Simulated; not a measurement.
**BH₂− (triplet): one geometry, many settings at distance B1–H2 = 1.919 Å**

Aim: run BH₂− (triplet) at one geometry under a spread of methods and options, and see what each costs and gives.

Computed with an electronic-structure code, Gaussian basis. Level: the settings change from run to run.

16 further runs of the same task are left out: 3 for a known fault of the program, 13 that didn't finish.

**1. The system**

The geometry derives from a PBE0/def2-TZVPD stationary point (not a proven minimum). One bond is set to the value named and the two fragments are kept rigid.

3 atoms, charge -1, spin multiplicity 3.

Atoms are counted from 1 here; the program's logs count them from 0.

Bond lengths: B1–H3 1.209 Å.

**2. CISD/def2-TZVP**

The input, in.yaml:

```yaml
crystal:
  periodic: [false, false, false]
  atoms:
    - {symbol: B, position_ang: [0.000000, -0.105934, 0.050337]}
    - {symbol: H, position_ang: [0.000000, 0.721081, -1.681312]}
    - {symbol: H, position_ang: [0.000000, 0.415150, 1.141410]}
basis:
  gaussian: {orbitals: def2-TZVP}
total_charge: -1
magnetization: {spin_polarized: false, initial_magnetization: 2}
correlation: {active_space: {ras: {orbitals: [2, 2, 38], electrons: 6, max_holes: 2, max_particles: 2}, fixed_orbitals: true}}
output: {forces: true}
```

Started as:

```bash
dft run in.yaml --threads 1 --pin off --events-out ev --progress --plain --max-ram 2393MiB
```

The log of the run:

```text
Functional definition: HF
  name "HF"
  cite "Fock, Z. Phys. 61, 126 (1930) doi:10.1007/BF01340294"
  parent pbe
  exchange = exact_x
  correlation = 0
295 factors; integrals over basis functions are off by at most 1.1e-3 eV
mean field evaluation 1: about -696.2257 eV, gradient 1.3e1 eV
mean field evaluation 2: about -696.2276 eV, gradient 1.3e1 eV
mean field evaluation 4: about -698.3427 eV, gradient 2.3e0 eV
mean field evaluation 8: about -698.4727 eV, gradient 2.0e-3 eV
mean field -698.47273112 eV, -25.6683994269 hartree, gradient 1.5e-6 eV, S^2 2.000000; 0 other end points of the search recorded, 0 dependent functions left out
reference -698.47273112 eV, -25.6683994269 hartree; 5, 3 occupied and 38, 40 virtual orbitals, 295 factors
state -701.60709044 eV, -25.7835850072 hartree
the calculation of the forces begins
mean field evaluation 16: about -698.4727 eV, gradient 1.5e-6 eV
Total energy: -701.60709044 eV, -25.7835850072 hartree
Atom 0 at     0.000000    -0.105934     0.050337 Å, force    -0.000000     0.657557    -2.457289 eV/Å
Atom 1 at     0.000000     0.721081    -1.681312 Å, force    -0.000000    -0.994233     2.642900 eV/Å
Atom 2 at     0.000000     0.415150     1.141410 Å, force     0.000000     0.336676    -0.185611 eV/Å
Dipole moment:    -0.000000     0.056822     0.348915 e Å
```

Wall time 1.6 s (1 thread of Arm Neoverse V2, shared host).

From the report: 29,368 determinants.

**3. NEVPT4(SD)(2,4)/cc-pVDZ**

The input, in.yaml:

```yaml
crystal:
  periodic: [false, false, false]
  atoms:
    - {symbol: B, position_ang: [0.000000, -0.105934, 0.050337]}
    - {symbol: H, position_ang: [0.000000, 0.721081, -1.681312]}
    - {symbol: H, position_ang: [0.000000, 0.415150, 1.141410]}
basis:
  gaussian: {orbitals: cc-pVDZ, fitting: {mean_field: def2-universal-jkfit}}
total_charge: -1
magnetization: {spin_polarized: false, initial_magnetization: 2}
hamiltonian: {pseudopotentials: {relativity: scalar}}
correlation: {method: fic_nevpt4_sd, electrons: all, active_space: {window: {electrons: 2, orbitals: 4}}}
scf: {lower_state_search: off}
```

Same command.

The log of the run:

```text
Functional definition: HF
  name "HF"
  cite "Fock, Z. Phys. 61, 126 (1930) doi:10.1007/BF01340294"
  parent pbe
  exchange = exact_x
  correlation = 0
these checks for a lower state are left out or cut short: stability, starts, cluster_reference, orbital_swaps, neighbouring_geometries, increment
111 factors; integrals over basis functions are off by at most 5.6e-1 eV
mean field evaluation 1: about -696.5666 eV, gradient 1.2e1 eV
mean field evaluation 2: about -697.9834 eV, gradient 4.8e0 eV
mean field evaluation 4: about -698.2968 eV, gradient 4.4e-1 eV
mean field evaluation 8: about -698.3001 eV, gradient 2.5e-6 eV
mean field -698.30012965 eV, -25.6620564400 hartree, gradient 2.5e-6 eV, S^2 2.000000; 0 other end points of the search recorded, 0 dependent functions left out
reference -698.30012965 eV, -25.6620564400 hartree; 5, 3 occupied and 19, 21 virtual orbitals, 111 factors
state -698.39891875 eV, -25.6656868722 hartree
state -698.39891875 eV, -25.6656868722 hartree; corrected -701.14725424 eV, -25.7666863386 hartree
Total energy: -701.14725424 eV, -25.7666863386 hartree
Relativity: scalar
Checks for a lower state left out: stability, starts, cluster_reference, orbital_swaps, neighbouring_geometries, increment
```

It took 0.3 s on 1 thread of Arm Neoverse V2, shared host.

From the report: 8 determinants; active occupations 1.00, 1.00, 0.00, 0.00.

**4. BCCD/x2c-TZVPPall**

The input, in.yaml:

```yaml
crystal:
  periodic: [false, false, false]
  atoms:
    - {symbol: B, position_ang: [0.000000, -0.105934, 0.050337]}
    - {symbol: H, position_ang: [0.000000, 0.721081, -1.681312]}
    - {symbol: H, position_ang: [0.000000, 0.415150, 1.141410]}
basis:
  gaussian: {orbitals: x2c-TZVPPall}
total_charge: -1
magnetization: {spin_polarized: false, initial_magnetization: 2}
hamiltonian: {xc: {name: B3LYP}}
correlation: {method: bccd, electrons: outside_noble_gas}
```

Launched as before.

The log of the run:

```text
Functional definition: B3LYP
  name "B3LYP"
  cite "Stephens, Devlin, Chabalowski & Frisch, J. Phys. Chem. 98, 11623 (1994) doi:10.1021/j100096a001"
  cite "Becke, Phys. Rev. A 38, 3098 (1988) doi:10.1103/PhysRevA.38.3098"
  cite "Lee, Yang & Parr, Phys. Rev. B 37, 785 (1988) doi:10.1103/PhysRevB.37.785"
  cite "Vosko, Wilk & Nusair, Can. J. Phys. 58, 1200 (1980) doi:10.1139/p80-159"
  parameter a0 = 0.2
  parameter ax = 0.72
  parameter ac = 0.81
  exchange = (1 - a0 - ax)*slater_x + ax*b88_x + a0*exact_x
  correlation = (1 - ac)*vwn_rpa_c + ac*lyp_c
340 factors; integrals over basis functions are off by at most 1.0e-3 eV
mean field evaluation 1: about -703.9493 eV, gradient 8.1e0 eV
mean field evaluation 2: about -703.9474 eV, gradient 8.1e0 eV
mean field evaluation 4: about -704.4789 eV, gradient 7.4e-1 eV
mean field evaluation 8: about -704.4877 eV, gradient 1.6e-2 eV
mean field evaluation 16: about -704.4877 eV, gradient 1.5e-6 eV
mean field -704.48774487 eV, -25.8894471048 hartree, gradient 1.5e-6 eV, S^2 2.000000; 0 other end points of the search recorded, 0 dependent functions left out
mean field evaluation 32: about -698.7270 eV, gradient 2.9e-4 eV
1 core orbitals not correlated: weight in the atoms' cores, before any rotation towards them, 1.000 or more for the frozen orbitals, at most 0.000 for the correlated occupied ones
reference -698.41336375 eV, -25.6662177161 hartree; 4, 2 occupied and 54, 56 virtual orbitals, 340 factors
second order -2.89914566 eV of doubles, -0.20266358 eV of singles
cycle   1  -3.40945238 eV  change   -3.1e-1 eV  update   6.7e-2
cycle   2  -3.54942778 eV  change   -1.4e-1 eV  update   2.4e-2
cycle   3  -3.59980825 eV  change   -5.0e-2 eV  update   1.3e-2
cycle   4  -3.60204001 eV  change   -2.2e-3 eV  update   6.2e-3
cycle   5  -3.60214567 eV  change   -1.1e-4 eV  update   3.1e-3
cycle   6  -3.60131106 eV  change    8.3e-4 eV  update   1.5e-3
cycle   7  -3.60154578 eV  change   -2.3e-4 eV  update   7.4e-4
cycle   8  -3.60148954 eV  change    5.6e-5 eV  update   3.3e-4
cycle   9  -3.60133657 eV  change    1.5e-4 eV  update   1.5e-4
cycle  10  -3.60134968 eV  change   -1.3e-5 eV  update   7.0e-5
cycle  11  -3.60134569 eV  change    4.0e-6 eV  update   3.2e-5
cycle  12  -3.60134549 eV  change    2.0e-7 eV  update   1.3e-5
cycle  13  -3.60133818 eV  change    7.3e-6 eV  update   5.2e-6
cycle  14  -3.60133824 eV  change   -6.4e-8 eV  update   2.4e-6
Total energy: -702.01470199 eV, -25.7985644555 hartree
Relativity: scalar
```

It took 1.8 s on 1 thread of Arm Neoverse V2, shared host.

From the report: correlation -3.6013 eV; largest double amplitude 0.05.

**5. NEVPT2(2,9)/cc-pVDZ**

The input, in.yaml:

```yaml
crystal:
  periodic: [false, false, false]
  atoms:
    - {symbol: B, position_ang: [0.000000, -0.105934, 0.050337]}
    - {symbol: H, position_ang: [0.000000, 0.721081, -1.681312]}
    - {symbol: H, position_ang: [0.000000, 0.415150, 1.141410]}
basis:
  gaussian: {orbitals: cc-pVDZ}
total_charge: -1
magnetization: {spin_polarized: false, initial_magnetization: 2}
correlation: {method: sc_nevpt2, electrons: valence, active_space: {window: {electrons: 2, orbitals: 9}, states: [{multiplicity: 3, weights: [1, 1, 1]}]}}
scf: {lower_state_search: light}
```

Same command.

The log of the run:

```text
Functional definition: HF
  name "HF"
  cite "Fock, Z. Phys. 61, 126 (1930) doi:10.1007/BF01340294"
  parent pbe
  exchange = exact_x
  correlation = 0
413 factors; integrals over basis functions are off by at most 2.0e-7 eV
mean field evaluation 1: about -696.3920 eV, gradient 1.2e1 eV
mean field evaluation 2: about -696.3929 eV, gradient 1.2e1 eV
mean field evaluation 4: about -698.0547 eV, gradient 1.8e0 eV
mean field evaluation 8: about -698.1259 eV, gradient 2.7e-4 eV
mean field -698.12585213 eV, -25.6556518591 hartree, gradient 1.9e-6 eV, S^2 2.000000; 0 other end points of the search recorded, 0 dependent functions left out
reference -698.12585213 eV, -25.6556518591 hartree; 5, 3 occupied and 19, 21 virtual orbitals, 413 factors
state -698.00684565 eV, -25.6512784517 hartree
state -695.84337646 eV, -25.5717724252 hartree
state -693.90016897 eV, -25.5003608672 hartree
state -698.00684565 eV, -25.6512784517 hartree; corrected -700.18585238 eV, -25.7313554718 hartree
state -695.84337646 eV, -25.5717724252 hartree; corrected -697.96331930 eV, -25.6496788877 hartree
state -693.90016897 eV, -25.5003608672 hartree; corrected -696.24957773 eV, -25.5867000467 hartree
Total energy: -698.13291647 eV, -25.6559114687 hartree
```

Wall time 1.2 s (1 thread of Arm Neoverse V2, shared host).

From the report: 81 determinants; active occupations (of the averaged states) 0.66, 0.66, 0.66, 0.00, 0.00, 0.00, 0.00, 0.00, 0.00.

**6. MRCISD+Q(relaxed)(2,7)/6-31G***

The input, in.yaml:

```yaml
crystal:
  periodic: [false, false, false]
  atoms:
    - {symbol: B, position_ang: [0.000000, -0.105934, 0.050337]}
    - {symbol: H, position_ang: [0.000000, 0.721081, -1.681312]}
    - {symbol: H, position_ang: [0.000000, 0.415150, 1.141410]}
basis:
  gaussian: {orbitals: "6-31G*"}
total_charge: -1
magnetization: {spin_polarized: false, initial_magnetization: 2}
correlation: {method: fic_mrcisd_q_relaxed, electrons: valence, active_space: {window: {electrons: 2, orbitals: 7}}}
accuracy: high
```

Same command.

The log of the run:

```text
Functional definition: HF
  name "HF"
  cite "Fock, Z. Phys. 61, 126 (1930) doi:10.1007/BF01340294"
  parent pbe
  exchange = exact_x
  correlation = 0
346 factors; integrals over basis functions are off by at most 2.7e-9 eV
mean field evaluation 1: about -695.8921 eV, gradient 1.1e1 eV
mean field evaluation 2: about -695.8941 eV, gradient 1.1e1 eV
mean field evaluation 4: about -697.4745 eV, gradient 1.7e0 eV
mean field evaluation 8: about -697.5305 eV, gradient 1.8e-4 eV
mean field -697.53047397 eV, -25.6337721153 hartree, gradient 4.5e-8 eV, S^2 2.000000; 0 other end points of the search recorded, 0 dependent functions left out
reference -697.53047397 eV, -25.6337721153 hartree; 5, 3 occupied and 14, 16 virtual orbitals, 346 factors
state -697.64004442 eV, -25.6377987552 hartree
contracted CI cycle   1: correlation 0.00000000 eV, 0.0000000000 hartree, residual 1.01e1 eV
contracted CI cycle   2: correlation -1.86168352 eV, -0.0684156073 hartree, residual 2.76e0 eV
contracted CI cycle   3: correlation -2.06769376 eV, -0.0759863440 hartree, residual 1.28e0 eV
contracted CI cycle   4: correlation -2.10581771 eV, -0.0773873734 hartree, residual 4.58e-1 eV
contracted CI cycle   5: correlation -2.11050534 eV, -0.0775596407 hartree, residual 1.83e-1 eV
contracted CI cycle   6: correlation -2.11149564 eV, -0.0775960337 hartree, residual 9.48e-2 eV
contracted CI cycle   7: correlation -2.11176591 eV, -0.0776059660 hartree, residual 4.78e-2 eV
contracted CI cycle   8: correlation -2.11182428 eV, -0.0776081110 hartree, residual 2.02e-2 eV
contracted CI cycle   9: correlation -2.11183389 eV, -0.0776084640 hartree, residual 8.27e-3 eV
contracted CI cycle  10: correlation -2.11183548 eV, -0.0776085224 hartree, residual 3.33e-3 eV
contracted CI cycle  11: correlation -2.11183573 eV, -0.0776085317 hartree, residual 1.23e-3 eV
contracted CI cycle  12: correlation -2.11183577 eV, -0.0776085330 hartree, residual 4.64e-4 eV
contracted CI cycle  13: correlation -2.11183577 eV, -0.0776085332 hartree, residual 1.81e-4 eV
contracted CI cycle  14: correlation -2.11183577 eV, -0.0776085332 hartree, residual 7.48e-5 eV
contracted CI cycle  15: correlation -2.11183577 eV, -0.0776085332 hartree, residual 3.03e-5 eV
contracted CI cycle  16: correlation -2.11183577 eV, -0.0776085332 hartree, residual 1.13e-5 eV
contracted CI cycle  17: correlation -2.11183577 eV, -0.0776085332 hartree, residual 4.43e-6 eV
contracted CI cycle  18: correlation -2.11183577 eV, -0.0776085332 hartree, residual 1.71e-6 eV
state -697.64004442 eV, -25.6377987552 hartree; corrected -699.90343242 eV, -25.7209767298 hartree
WARN: 1 active orbitals are nearly empty or full. The corrections depend on them more than the energy does, and are more stable in an active space without them
Total energy: -699.90343242 eV, -25.7209767298 hartree
```

Wall time 1.2 s (1 thread of Arm Neoverse V2, shared host).

From the report: 24 determinants; active occupations 1.00, 1.00, 0.00, 0.00, 0.00, 0.00, 0.00. The report marks this result as in doubt.

(Continued in part 2 of 2.)
